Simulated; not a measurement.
# Ge: computed property card

Ge:
```cif
data_Ge8
_chemical_formula_sum 'Ge8'
_space_group_name_H-M_alt 'Fd-3m :1'
_space_group_IT_number 227
_space_group_name_Hall 'F 4d 2 3 -1d'
_cell_length_a 5.67579
_cell_length_b 5.67579
_cell_length_c 5.67579
_cell_angle_alpha 90.000
_cell_angle_beta 90.000
_cell_angle_gamma 90.000
loop_
_atom_site_label
_atom_site_type_symbol
_atom_site_symmetry_multiplicity
_atom_site_Wyckoff_symbol
_atom_site_fract_x
_atom_site_fract_y
_atom_site_fract_z
_atom_site_occupancy
Ge1 Ge 8 a 0.00000 0.00000 0.00000 1
```
(The calculation used a cell of 2 atoms; values per cell refer to that cell.)

Space group Fd-3m (No. 227), diamond; conventional cell a = b = c = 5.6758 Å, α = β = γ = 90.00°.

Method: plane-wave PAW PBEsol. Structure relaxed to zero pressure with the same functional. Other levels are named where they apply.

Cell and energy:

```
Quantity              Value
---------------  ----------
Volume per atom    22.86 Å³
Density          5.28 g/cm³
```

Electronic structure:

```
Quantity                                                                                                    Value
------------------------------------  ---------------------------------------------------------------------------
Electronic character                  no gap, with almost no states at the Fermi level (zero-gap or semimetallic)
Density of states at the Fermi level                                 0.00 states/eV per atom (mean over ±0.08 eV)
```

Mechanics:

```
Property                                                                      Result
--------------------------------------------  --------------------------------------
Bulk modulus (Birch–Murnaghan fit)                                          672 kbar
Pressure derivative B′                                                           4.9
Elastic constants (relaxed ions, GPa)              C11 = 114, C12 = 43.8, C44 = 57.9
Mechanical stability                          stable (all eigenvalues of C positive)
Hill bulk and shear moduli                                         67.3 and 47.4 GPa
Young's modulus                                                              115 GPa
Poisson's ratio                                                                 0.21
Debye temperature from the elastic constants                                   348 K
```

Measured values beside these (the calculation is for a static lattice, so differences also hold thermal and zero-point effects unless the basis says static lattice):

```tsv
quantity	measured	PBEsol	basis and source
gap (eV)	0.79	0.00 (no spin–orbit coupling)	static lattice; measured zero-point renormalisation of 52 meV added back; as given in Anna Miglio, Véronique Brousseau-Couture, Emile Godbout et al., npj Computational Materials (2020), arXiv:2011.12765
a (Å)	5.644	5.676	static lattice; 0 K; static lattice: zero-point anharmonic expansion removed; as given in Daniel Mejia-Rodriguez, S. B. Trickey, Physical review. B. (2018), arXiv:1807.09216
B₀ (GPa)	77.3	67.2	static lattice; 0 K; low-temperature value with the zero-point effect removed; as given in arXiv:2110.11888
K_Hill (GPa)	75.8	67.3	temperature not stated; as given in Cormac Toher, Corey Oses, Jose J. Plata et al., Physical Review Materials (2017), arXiv:1611.05714
G_Hill (GPa)	55.3	47.4	temperature not stated; as given in Cormac Toher, Corey Oses, Jose J. Plata et al., Physical Review Materials (2017), arXiv:1611.05714
C11 (GPa)	131	114	0 K or low temperature; as given in arXiv:2110.11888
C12 (GPa)	49.0	43.8	0 K or low temperature; as given in arXiv:2110.11888
C44 (GPa)	68.0	57.9	0 K or low temperature; as given in arXiv:2110.11888
```

The cell was relaxed with PBEsol under the symmetry of its start. As this level gives no gap, shear constants depend on the k-mesh and smearing (Fermi–Dirac, 0.1 eV here). Scalar-relativistic: spin–orbit coupling is off unless named, which matters more the heavier the elements.

Potentials: the later of the program's two PAW sets.
